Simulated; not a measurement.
With plane-wave PAW PBE, TiSi2 in the orthorhombic phase (Fddd; Si on 16f, Ti on 8a) relaxes to a = 4.802 Å, b = 8.264 Å, c = 8.572 Å. Against the elements it lies at -0.56 eV/atom, with no fitted shifts.

Electronic character: metallic (no gap).

The bulk modulus is 140 GPa.

Measured, for comparison: ΔH_f (eV/atom) -0.59 [room temperature; 298 K; as given in Amanda Wang, Ryan Kingsbury, Matthew McDermott et al., Scientific Reports (2021), doi:10.1038/s41598-021-94550-5] against -0.56. The calculation is for a static lattice.

The cell was relaxed with PBE under the symmetry of its start. The run is not spin-polarised. The references are the lowest solids computed at this level, not always the standard phases.

Potentials: the later of the program's two PAW sets.
